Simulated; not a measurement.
Results of r²SCAN+rVV10 (plane waves, PAW) for rock-salt LiBr.

Run with plane-wave cutoff 560 eV, 10×10×10 k mesh, Fermi–Dirac smearing 0.01 eV, scalar-relativistic PAW data made under PBE.

The direct gap at Γ against volume; x = 100 ln(V/20.117 Å³). One gap is withheld.

```json
[
 {"V (Å³/atom)": "18.910", "x": "-6.19", "gap (eV)": "6.254"},
 {"V (Å³/atom)": "19.312", "x": "-4.08", "gap (eV)": "6.136"},
 {"V (Å³/atom)": "19.714", "x": "-2.02", "gap (eV)": "6.025"},
 {"V (Å³/atom)": "20.117", "x": "0.00", "gap (eV)": "5.919"},
 {"V (Å³/atom)": "20.519", "x": "1.98", "gap (eV)": "5.819"},
 {"V (Å³/atom)": "20.921", "x": "3.92", "gap (eV)": "5.724"},
 {"V (Å³/atom)": "21.324", "x": "5.83", "gap (eV)": "?"}
]
```

Question: Fit a straight line to the rows shown, give the volume deformation potential and predict the withheld gap.

Answer: Means of the 6 rows: x̄ = -1.065, ȳ = 5.9795 eV. Σ(x − x̄)(y − ȳ) = -3.7489 and Σ(x − x̄)² = 71.524, so the slope is -0.0524 eV per unit of x, and dE_g/d ln V = -5.2 eV. At x = 5.83: 5.9795 + (-0.0524) × (5.83 − (-1.065)) = 5.618 eV. The run gives 5.634 eV, 0.016 eV above the line, as the curve bends the same way over all rows.

Measured, for comparison: band gap 7.6 eV (temperature not stated, not corrected to a static lattice; as tabulated in Abedi et al. (2022), arXiv:2211.14644).

Spin–orbit coupling is not included.

The program is a quantum-chemistry and plane-wave code.
